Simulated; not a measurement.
# C₂HSi (doublet): correlated methods under varied settings at a displaced geometry (v1)

Aim: run C₂HSi (doublet) at one geometry under a spread of methods and options, and see what each costs and gives.

The runs use an electronic-structure code, Gaussian basis; the settings change from run to run.

23 further runs of the same task are left out: 8 that didn't finish, 15 set aside as unsound or not needed. Runs told in other sessions of the task aren't counted.

**1. The geometry**

The geometry is a PBE0/def2-TZVP stationary point (not a proven minimum) with its atoms shifted at random (size 0.040 Å).

4 atoms, charge 0, spin multiplicity 2.

Atoms are counted from 1 here; the program's logs count them from 0.

Bond lengths: C1–C2 1.285 Å, C1–Si3 1.914 Å, C2–Si3 1.914 Å, C2–H4 1.071 Å. Angles: C2–C1–Si3 70.4°, C1–C2–Si3 70.4°, C1–C2–H4 148.0°, Si3–C2–H4 141.5°, C1–Si3–C2 39.2°.

**2. CCSD on UHF/cc-pVDZ**

Input file in.yaml:

```yaml
crystal:
  periodic: [false, false, false]
  atoms:
    - {symbol: C, position_ang: [-0.023677, -0.835773, 0.800246]}
    - {symbol: C, position_ang: [-0.024510, 0.426963, 1.040314]}
    - {symbol: Si, position_ang: [0.023454, 0.131261, -0.850466]}
    - {symbol: H, position_ang: [-0.079323, 1.213925, 1.765325]}
basis:
  gaussian: {orbitals: cc-pVDZ}
magnetization: {spin_polarized: true, initial_magnetization: 1}
correlation: {method: ccsd, electrons: outside_noble_gas}
```

Launch:

```
dft run in.yaml --threads 1 --pin off --events-out ev --progress --plain --max-ram 2393MiB
```

Standard output (excerpt; [...] marks lines left out):

```text
Functional definition: HF
  name "HF"
  cite "Fock, Z. Phys. 61, 126 (1930) doi:10.1007/BF01340294"
  parent pbe
[...]
494 factors; integrals over basis functions are off by at most 1.1e-3 eV
[...]
mean field -9935.24872920 eV, -365.1136564446 hartree, gradient 2.9e-6 eV, S^2 0.794229; 5 other end points of the search recorded, 0 dependent functions left out
determinant -9935.24872920 eV, -365.1136564446 hartree, with singles and doubles -9944.38582404 eV, -365.4494384865 hartree
determinant -9933.36180145 eV, -365.0443131288 hartree, with singles and doubles -9942.63425943 eV, -365.3850696743 hartree
7 core orbitals not correlated: weight in the atoms' cores, before any rotation towards them, 1.000 or more for the frozen orbitals, at most 0.000 for the correlated occupied ones
reference -9935.24872920 eV, -365.1136564446 hartree; 7, 6 occupied and 37, 38 virtual orbitals, 494 factors
second order -8.37387938 eV of doubles, -0.00000000 eV of singles
cycle   1  -9.13674263 eV  change    3.5e-4 eV  update   2.2e-3
[...]
cycle   8  -9.13816139 eV  change    9.4e-6 eV  update   1.1e-5
Total energy: -9944.38689059 eV, -365.4494776816 hartree
```

It took 3.6 s on 1 thread of Arm Neoverse V1, shared host.

From the report: ⟨S²⟩ of the determinant 0.794 (pure doublet: 0.75); correlation -9.1382 eV; T1 0.025; largest double amplitude 0.08.

**3. CCSD on ROHF/cc-pVDZ**

in.yaml: that of step 2 with these lines changed.

```diff
@@ -9,3 +9,4 @@
   gaussian: {orbitals: cc-pVDZ}
-magnetization: {spin_polarized: true, initial_magnetization: 1}
+magnetization: {spin_polarized: false, initial_magnetization: 1}
 correlation: {method: ccsd, electrons: outside_noble_gas}
+output: {forces: true}
```

Same command.

Standard output (excerpt; [...] marks lines left out):

```text
Functional definition: HF
  name "HF"
  cite "Fock, Z. Phys. 61, 126 (1930) doi:10.1007/BF01340294"
  parent pbe
[...]
494 factors; integrals over basis functions are off by at most 1.1e-3 eV
[...]
mean field -9935.03501048 eV, -365.1058024266 hartree, gradient 1.7e-6 eV, S^2 0.750000; 5 other end points of the search recorded, 0 dependent functions left out
[...]
determinant -9935.03501048 eV, -365.1058024266 hartree, with singles and doubles -9944.37549182 eV, -365.4490587846 hartree
determinant -9933.21959474 eV, -365.0390871287 hartree, with singles and doubles -9942.68596633 eV, -365.3869698680 hartree
determinant -9931.97717918 eV, -364.9934291991 hartree, with singles and doubles -9941.44450775 eV, -365.3413471068 hartree
7 core orbitals not correlated: weight in the atoms' cores, before any rotation towards them, 1.000 or more for the frozen orbitals, at most 0.000 for the correlated occupied ones
reference -9935.03501048 eV, -365.1058024266 hartree; 7, 6 occupied and 37, 38 virtual orbitals, 494 factors
second order -8.59853271 eV of doubles, -0.10563236 eV of singles
cycle   1  -9.33991070 eV  change    5.7e-4 eV  update   1.9e-3
[...]
cycle  12  -9.34054433 eV  change    2.5e-7 eV  update   7.0e-7
[...]
Total energy: -9944.37555481 eV, -365.4490610994 hartree
Atom 0 at    -0.023677    -0.835773     0.800246 Å, force     0.048020    -2.410984    -0.781812 eV/Å
Atom 1 at    -0.024510     0.426963     1.040314 Å, force    -0.090232     1.929537     0.192255 eV/Å
Atom 2 at     0.023454     0.131261    -0.850466 Å, force     0.017055    -0.170148     0.072277 eV/Å
Atom 3 at    -0.079323     1.213925     1.765325 Å, force     0.025156     0.651595     0.517280 eV/Å
Dipole moment:    -0.006588     0.366666    -0.017141 e Å
```

It took 7 s on 1 thread of Arm Neoverse V1, shared host.

From the report: correlation -9.3405 eV; T1 0.026; largest double amplitude 0.08.

**4. HF (ROHF)/def2-SVP**

in.yaml: that of step 3 with these lines changed.

```diff
@@ -8,5 +8,6 @@
 basis:
-  gaussian: {orbitals: cc-pVDZ}
+  gaussian: {orbitals: def2-SVP, fitting: {mean_field: def2-universal-jkfit}}
 magnetization: {spin_polarized: false, initial_magnetization: 1}
-correlation: {method: ccsd, electrons: outside_noble_gas}
-output: {forces: true}
+hamiltonian: {xc: hf}
+accuracy: high
+output: {forces: true, orbitals: {seedname: orbitals}}
```

Same command.

Standard output (excerpt; [...] marks lines left out):

```text
Functional definition: HF
  name "HF"
  cite "Fock, Z. Phys. 61, 126 (1930) doi:10.1007/BF01340294"
  parent pbe
[...]
296 factors; integrals over basis functions are off by at most 2.1e-1 eV
[...]
mean field -9930.68651371 eV, -364.9459981176 hartree, gradient 1.5e-8 eV, S^2 0.750000; 0 other end points of the search recorded, 0 dependent functions left out
[...]
reference -9930.68651371 eV, -364.9459981176 hartree; 14, 13 occupied and 37, 38 virtual orbitals, 296 factors
Total energy: -9930.68651371 eV, -364.9459981176 hartree
Atom 0 at    -0.023677    -0.835773     0.800246 Å, force     0.065641    -0.581953    -1.152063 eV/Å
Atom 1 at    -0.024510     0.426963     1.040314 Å, force    -0.102935     0.971003    -0.875387 eV/Å
Atom 2 at     0.023454     0.131261    -0.850466 Å, force    -0.018175    -0.532241     1.662938 eV/Å
Atom 3 at    -0.079323     1.213925     1.765325 Å, force     0.055468     0.143191     0.364512 eV/Å
Dipole moment:    -0.007281     0.375215    -0.059759 e Å
```

Run time: 0.39 s. Hardware: 1 thread of Arm Neoverse V1, shared host.

**5. The runs in one table**

Where basis and cores are those of an earlier UCCSDT(Q)/cc-pVDZ run (-9944.9216 eV), and the records show the same count of frozen orbitals and kind of state, the miss against it is given; a blank cell means that this couldn't be shown.

```tsv
level	correlated	functions	energy (eV)	from UCCSDT(Q) (meV)	time
CCSD on UHF/cc-pVDZ	outside noble gas	51	-9944.3869	534.7	3.6 s
CCSD on ROHF/cc-pVDZ	outside noble gas	51	-9944.3756	546.0	7 s
HF (ROHF)/def2-SVP		51	-9930.6865		0.39 s
```

**6. Results**

| quantity | value |
| --- | --- |
| runs | 3 |
| quickest | HF (ROHF)/def2-SVP, 0.39 s |
| slowest | CCSD on ROHF/cc-pVDZ, 7 s |

Total energies in different bases, with other cores or another treatment of relativity can't be set against each other. CCSD on ROHF/cc-pVDZ took 18 times as long as HF (ROHF)/def2-SVP; the jobs differ in more than the method. Among the correlated runs with a miss given, it spans +535 to +546 meV.
